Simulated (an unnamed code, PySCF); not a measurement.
## Zinc-blende InSb: properties by level of theory

Reference values: lattice constant a 6.468 Å (measured, static lattice: zero-point anharmonic expansion removed; as tabulated in Mejia-Rodriguez and Trickey (2018), arXiv:1807.09216); bulk modulus 46.1 GPa (measured, 0 K value with the zero-point phonon effect removed; as tabulated in Mejia-Rodriguez and Trickey (2018), arXiv:1807.09216).

```json
[
 {"level (code)": "r²SCAN+SOC (unnamed code)", "lattice parameter a (Å)": "6.556", "bulk modulus B0 (GPa)": "43.2"},
 {"level (code)": "HSE06 (unnamed code)", "lattice parameter a (Å)": "6.546", "bulk modulus B0 (GPa)": "44.0"},
 {"level (code)": "r²SCANh (unnamed code)", "lattice parameter a (Å)": "6.533", "bulk modulus B0 (GPa)": "46.0"},
 {"level (code)": "MP2 (PySCF)", "lattice parameter a (Å)": "6.567", "bulk modulus B0 (GPa)": "46.1"}
]
```

Differences from the reference values (errors of the level alone only where the reference is corrected to a static lattice):

```tsv
level	lattice constant a (%)	bulk modulus (%)
r²SCAN+SOC	+1.36	-6.3
HSE06	+1.21	-4.6
r²SCANh	+1.00	-0.2
MP2	+1.53	0.0
```

Nearest: lattice constant a, r²SCANh; bulk modulus, not ranked (one source).

The unnamed code's density-functional and Hartree–Fock values are scalar-relativistic unless marked +SOC, with PAW data made under PBE.

Differences are worked out from the printed values.

The MP2 values are scalar-relativistic, with GTH-HF pseudopotentials and the In 4d shell left out of the correlation, so their differences are not those of MP2 alone. They are uncertain by at least 0.02 Å and 3 %.

Computed values are for the static lattice.

The unnamed code is a first-principles code.
